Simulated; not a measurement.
## Property card for Ti

Ti:
```
CELL_PARAMETERS angstrom
      2.93485     0.00000     0.00000
     -1.46742     2.54165     0.00000
      0.00000     0.00000     4.64202
ATOMIC_POSITIONS crystal
  Ti 0.33333 0.66667 0.25000
  Ti 0.66667 0.33333 0.75000
```

Space group P6_3/mmc (No. 194), hcp (Mg type); conventional cell a = b = 2.9348 Å, c = 4.6420 Å, α = β = 90.00°, γ = 120.00°.

Method: the unnamed program at the r²SCAN level (PAW). The cell and atoms are relaxed at this level. Other levels are named where they apply.

### Cell and energy

- Volume per atom = 17.31 Å³
- Density = 4.59 g/cm³

### Electronic structure

Electronic character: metallic (no gap)
Density of states at the Fermi level: 0.78 states/eV per atom (mean over ±0.08 eV)

### Mechanics

* **Bulk modulus (Birch–Murnaghan fit)**: 117 GPa
* **Pressure derivative B′**: 3.4
* **Elastic constants (relaxed ions, GPa)**: C11 = 178, C12 = 98.2, C13 = 76.0, C33 = 196, C44 = 47.7
* **Mechanical stability**: stable (all eigenvalues of C positive)
* **Hill bulk and shear moduli**: 117 and 46.6 GPa
* **Young's modulus**: 123 GPa
* **Poisson's ratio**: 0.32
* **Debye temperature from the elastic constants**: 411 K

### Phonons

Highest zone-centre frequency: 5.44 THz
Zone-centre stability: no imaginary mode at Γ

Measured values beside these (the calculation is for a static lattice, so differences also hold thermal and zero-point effects unless the basis says static lattice):

| quantity | measured | r²SCAN | basis and source |
|---|---|---|---|
| V (Å³/atom) | 17.50 | 17.31 | static lattice; 0 K; as given in K. Lejaeghere, V. Van Speybroeck, G. Van Oost et al., Critical reviews in solid state and materials sciences (2013), arXiv:1204.2733 |
| B₀ (GPa) | 108 | 117 | static lattice; 0 K; zero-point energy and finite temperature contributions removed; as given in Vázquez-Parga, Fernández-Martínez, Viñes, J. Chem. Theory Comput. (2023), doi:10.1021/acs.jctc.3c00612 |
| C11 (GPa) | 176 | 178 | 0 K or low temperature; 4 K; as given in Alberto Ferrari, Malte Schröder, Yury Lysogorskiy et al., Modelling and Simulation in Materials Science and Engineering (2019), arXiv:1905.01197 |
| C12 (GPa) | 87.0 | 98.2 | 0 K or low temperature; 4 K; as given in Alberto Ferrari, Malte Schröder, Yury Lysogorskiy et al., Modelling and Simulation in Materials Science and Engineering (2019), arXiv:1905.01197 |
| C13 (GPa) | 68.0 | 76.0 | 0 K or low temperature; 4 K; as given in Alberto Ferrari, Malte Schröder, Yury Lysogorskiy et al., Modelling and Simulation in Materials Science and Engineering (2019), arXiv:1905.01197 |
| C33 (GPa) | 191 | 196 | 0 K or low temperature; 4 K; as given in Alberto Ferrari, Malte Schröder, Yury Lysogorskiy et al., Modelling and Simulation in Materials Science and Engineering (2019), arXiv:1905.01197 |
| C44 (GPa) | 51.0 | 47.7 | 0 K or low temperature; 4 K; as given in Alberto Ferrari, Malte Schröder, Yury Lysogorskiy et al., Modelling and Simulation in Materials Science and Engineering (2019), arXiv:1905.01197 |

The r²SCAN relaxation kept the symmetry of its start. The run is not spin-polarised. As this level gives no gap, shear constants depend on the k-mesh and smearing (Fermi–Dirac, 0.1 eV here). As this level gives no gap, phonon frequencies hold no LO–TO term and depend on the k-mesh and smearing (Fermi–Dirac, 0.1 eV here). Axis ratios of metals converge slowly with the k-mesh, so a and c are less sure than the volume.

Potentials: the earlier of the program's two PAW sets. The files were generated under PBE; for other functionals the program regenerates the frozen cores, and for LDA and PBEsol the local potential too.
